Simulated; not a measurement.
**N2H4 (triplet): correlated methods under varied settings at distance N1–H4 along a hydrogen transfer = 1.327 Å**

What do other methods and options give for N2H4 (triplet) at this geometry, and how long do they take?

Computed with an electronic-structure code, Gaussian basis. Level: the settings change from run to run.

8 further runs of the same task are left out: 7 that didn't finish, 1 set aside as unsound or not needed.

## Step 1: The geometry

The geometry derives from fragments relaxed apart (PBE0/def2-TZVP) and kept rigid, so it is no stationary point. A hydrogen atom is moved between rigid fragments.

6 atoms, charge 0, spin multiplicity 3.

Atoms are counted from 1 here; the program's logs count them from 0.

Bond lengths: N1–H2 1.012 Å, N1–H3 1.012 Å, H4–N5 1.276 Å, N5–H6 1.040 Å. Angles: H2–N1–H3 107.1°, H4–N5–H6 105.0°.

Coordinates:

```
N    -1.2511    0.0138   -0.0277
H    -1.5484    0.9816   -0.0277
H    -1.5484   -0.3885    0.8526
H     0.0759    0.0138   -0.0277
N     1.3519    0.0138   -0.0277
H     1.6210   -0.9904   -0.0277
```

## Step 2: CASSCF(8,5)/STO-3G

Contents of in.yaml:

```yaml
crystal:
  periodic: [false, false, false]
  atoms:
    - {symbol: N, position_ang: [-1.251128, 0.013798, -0.027687]}
    - {symbol: H, position_ang: [-1.548407, 0.981632, -0.027687]}
    - {symbol: H, position_ang: [-1.548407, -0.388500, 0.852572]}
    - {symbol: H, position_ang: [0.075872, 0.013798, -0.027687]}
    - {symbol: N, position_ang: [1.351872, 0.013798, -0.027687]}
    - {symbol: H, position_ang: [1.620954, -0.990428, -0.027687]}
basis:
  gaussian: {orbitals: STO-3G}
magnetization: {spin_polarized: false, initial_magnetization: 2}
correlation: {active_space: {window: {electrons: 8, orbitals: 5}}}
output: {forces: true}
```

The run is started by

```console
$ dft run in.yaml --threads 1 --pin off --events-out ev --progress --plain --max-ram 2393MiB
```

The program printed:

```text
Functional definition: HF
  name "HF"
  cite "Fock, Z. Phys. 61, 126 (1930) doi:10.1007/BF01340294"
  parent pbe
  exchange = exact_x
  correlation = 0
176 factors; integrals over basis functions are off by at most 3.3e-5 eV
mean field evaluation 1: about -2982.6697 eV, gradient 9.6e0 eV
mean field evaluation 2: about -2982.7376 eV, gradient 9.7e0 eV
mean field evaluation 4: about -2983.1001 eV, gradient 1.4e0 eV
mean field evaluation 8: about -2983.1254 eV, gradient 3.5e-1 eV
mean field evaluation 16: about -2983.1720 eV, gradient 1.0e-3 eV
mean field evaluation 32: about -2983.1533 eV, gradient 7.2e-1 eV
mean field -2983.17196088 eV, -109.6295474959 hartree, gradient 2.4e-6 eV, S^2 2.000000; 3 other end points of the search recorded, 0 dependent functions left out
reference -2983.17196088 eV, -109.6295474959 hartree; 10, 8 occupied and 4, 6 virtual orbitals, 176 factors
state -2983.17267444 eV, -109.6295737186 hartree
the calculation of the forces begins
Total energy: -2983.17267444 eV, -109.6295737186 hartree
Atom 0 at    -1.251128     0.013798    -0.027687 Å, force     5.229815    -1.691507    -2.275058 eV/Å
Atom 1 at    -1.548407     0.981632    -0.027687 Å, force    -0.043319     1.388050     0.466853 eV/Å
Atom 2 at    -1.548407    -0.388500     0.852572 Å, force    -0.152211    -0.136663     1.493177 eV/Å
Atom 3 at     0.075872     0.013798    -0.027687 Å, force    -6.538899     0.408229     0.285009 eV/Å
Atom 4 at     1.351872     0.013798    -0.027687 Å, force     1.307962     1.633252     0.058466 eV/Å
Atom 5 at     1.620954    -0.990428    -0.027687 Å, force     0.196652    -1.601361    -0.028447 eV/Å
Dipole moment:     0.249441    -0.109115     0.271131 e Å
```

Run time: 0.15 s. Hardware: 1 thread of Intel Xeon 6975P-C, shared host.

From the report: 25 determinants; active occupations 2.00, 2.00, 2.00, 1.00, 1.00.

## Step 3: NEVPT2(4,10)/6-31G

Changes to in.yaml since step 2:

```diff
@@ -10,5 +10,4 @@
 basis:
-  gaussian: {orbitals: STO-3G}
+  gaussian: {orbitals: 6-31G}
 magnetization: {spin_polarized: false, initial_magnetization: 2}
-correlation: {active_space: {window: {electrons: 8, orbitals: 5}}}
-output: {forces: true}
+correlation: {method: sc_nevpt2, electrons: all, active_space: {window: {electrons: 4, orbitals: 10}}}
```

The command is unchanged.

The program printed:

```text
Functional definition: HF
  name "HF"
  cite "Fock, Z. Phys. 61, 126 (1930) doi:10.1007/BF01340294"
  parent pbe
  exchange = exact_x
  correlation = 0
392 factors; integrals over basis functions are off by at most 2.9e-4 eV
mean field evaluation 1: about -3019.5729 eV, gradient 2.2e1 eV
mean field evaluation 2: about -3019.5706 eV, gradient 2.2e1 eV
mean field evaluation 4: about -3020.8265 eV, gradient 4.2e0 eV
mean field evaluation 8: about -3020.9179 eV, gradient 6.6e-1 eV
mean field evaluation 16: about -3020.9726 eV, gradient 1.4e-4 eV
mean field evaluation 32: about -3020.8044 eV, gradient 3.0e0 eV
mean field -3020.97260250 eV, -111.0186954530 hartree, gradient 1.2e-6 eV, S^2 2.000000; 2 other end points of the search recorded, 0 dependent functions left out
reference -3020.97260250 eV, -111.0186954530 hartree; 10, 8 occupied and 16, 18 virtual orbitals, 392 factors
state -3022.29798239 eV, -111.0674022657 hartree
state -3022.29798239 eV, -111.0674022657 hartree; corrected -3026.79316220 eV, -111.2325970769 hartree
Total energy: -3026.79316220 eV, -111.2325970769 hartree
```

It took 5.5 s on 1 thread of Intel Xeon 6975P-C, shared host.

From the report: 2,025 determinants; active occupations 1.95, 1.00, 1.00, 0.04, 0.00, 0.00, 0.00, 0.00, 0.00, 0.00.

## Step 4: NEVPT2(2,4)/STO-3G

Changes to in.yaml since step 3:

```diff
@@ -10,4 +10,5 @@
 basis:
-  gaussian: {orbitals: 6-31G}
+  gaussian: {orbitals: STO-3G}
 magnetization: {spin_polarized: false, initial_magnetization: 2}
-correlation: {method: sc_nevpt2, electrons: all, active_space: {window: {electrons: 4, orbitals: 10}}}
+correlation: {method: sc_nevpt2, electrons: valence, active_space: {window: {electrons: 2, orbitals: 4}, states: [{multiplicity: 3, weights: [0.5, 0.5]}]}}
+scf: {lower_state_search: full}
```

The command is unchanged.

The program printed (excerpt; [...] marks lines left out):

```text
Functional definition: HF
  name "HF"
  cite "Fock, Z. Phys. 61, 126 (1930) doi:10.1007/BF01340294"
  parent pbe
[...]
220 factors; integrals over basis functions are off by at most 4.4e-8 eV
[...]
mean field -2983.17217843 eV, -109.6295554908 hartree, gradient 2.5e-6 eV, S^2 2.000000; 8 other end points of the search recorded, 0 dependent functions left out
reference -2983.17217843 eV, -109.6295554908 hartree; 10, 8 occupied and 4, 6 virtual orbitals, 220 factors
state -2983.02138371 eV, -109.6240138869 hartree
state -2968.91405709 eV, -109.1055791958 hartree
state -2983.02138371 eV, -109.6240138869 hartree; corrected -2985.36169181 eV, -109.7100186233 hartree
state -2968.91405709 eV, -109.1055791958 hartree; corrected -2971.17993462 eV, -109.1888486592 hartree
WARN: 1 active orbitals are nearly empty or full. The corrections depend on them more than the energy does, and are more stable in an active space without them
Total energy: -2978.27081322 eV, -109.4494336412 hartree
```

It took 0.3 s on 1 thread of Intel Xeon 6975P-C, shared host.

From the report: 16 determinants; active occupations (of the averaged states) 1.00, 0.50, 0.50, 0.00. The report marks this result as in doubt.

## Step 5: BCCD on ROHF/cc-pVDZ

Changes to in.yaml since step 4:

```diff
@@ -10,5 +10,4 @@
 basis:
-  gaussian: {orbitals: STO-3G}
+  gaussian: {orbitals: cc-pVDZ}
 magnetization: {spin_polarized: false, initial_magnetization: 2}
-correlation: {method: sc_nevpt2, electrons: valence, active_space: {window: {electrons: 2, orbitals: 4}, states: [{multiplicity: 3, weights: [0.5, 0.5]}]}}
-scf: {lower_state_search: full}
+correlation: {method: bccd, electrons: valence}
```

Launched as before.

The program printed (excerpt; [...] marks lines left out):

```text
Functional definition: HF
  name "HF"
  cite "Fock, Z. Phys. 61, 126 (1930) doi:10.1007/BF01340294"
  parent pbe
[...]
446 factors; integrals over basis functions are off by at most 1.3e-3 eV
[...]
mean field -3022.49532717 eV, -111.0746545526 hartree, gradient 3.0e-6 eV, S^2 2.000000; 6 other end points of the search recorded, 0 dependent functions left out
[...]
determinant -3022.49532717 eV, -111.0746545526 hartree, with singles and doubles -3032.47855329 eV, -111.4415313457 hartree
determinant -3022.46641272 eV, -111.0735919662 hartree, with singles and doubles -3032.47689390 eV, -111.4414703642 hartree
determinant -3022.45970773 eV, -111.0733455622 hartree, with singles and doubles -3032.49386412 eV, -111.4420940082 hartree
determinant -3022.49532717 eV, -111.0746545526 hartree, with singles and doubles -3032.49207669 eV, -111.4420283214 hartree
determinant -3022.46641272 eV, -111.0735919662 hartree, with singles and doubles -3032.49211898 eV, -111.4420298756 hartree
determinant -3022.45970773 eV, -111.0733455622 hartree, with singles and doubles -3032.49455924 eV, -111.4421195535 hartree
2 core orbitals not correlated: weight in the atoms' cores, before any rotation towards them, 1.000 or more for the frozen orbitals, at most 0.000 for the correlated occupied ones
reference -3022.45970773 eV, -111.0733455622 hartree; 8, 6 occupied and 38, 40 virtual orbitals, 446 factors
second order -8.89972722 eV of doubles, -0.30724237 eV of singles
cycle   1  -10.04135312 eV  change   -6.5e-3 eV  update   9.9e-3
[...]
cycle  11  -10.03696580 eV  change    5.5e-6 eV  update   1.5e-5
Total energy: -3032.49667353 eV, -111.4421972522 hartree
```

Run time: 4.8 s. Hardware: 1 thread of Intel Xeon 6975P-C, shared host.

From the report: correlation -10.0370 eV; largest double amplitude 0.05.

## Step 6: The runs in one table

Where basis and cores are those of an earlier UCCSDT(Q)/cc-pVDZ run (-3032.7907 eV), and the state is the same kind, the miss against it is given. † marks a result that the program doubts.

| level | correlated | functions | energy (eV) | from UCCSDT(Q) (meV) | time |
| --- | --- | --- | --- | --- | --- |
| CASSCF(8,5)/STO-3G |  | 14 | -2983.1727 |  | 0.15 s |
| NEVPT2(4,10)/6-31G | all | 26 | -3026.7932 |  | 5.5 s |
| NEVPT2(2,4)/STO-3G (mean of several states) † | valence | 14 | -2978.2708 |  | 0.3 s |
| BCCD on ROHF/cc-pVDZ | valence | 48 | -3032.4967 | 294.0 | 4.8 s |

## Step 7: Results

```
quantity                       value
    runs                           4
quickest  CASSCF(8,5)/STO-3G, 0.15 s
 slowest   NEVPT2(4,10)/6-31G, 5.5 s
```

What this shows: Total energies in different bases, with other cores or another treatment of relativity can't be set against each other. NEVPT2(4,10)/6-31G took 37 times as long as CASSCF(8,5)/STO-3G; the jobs differ in more than the method.
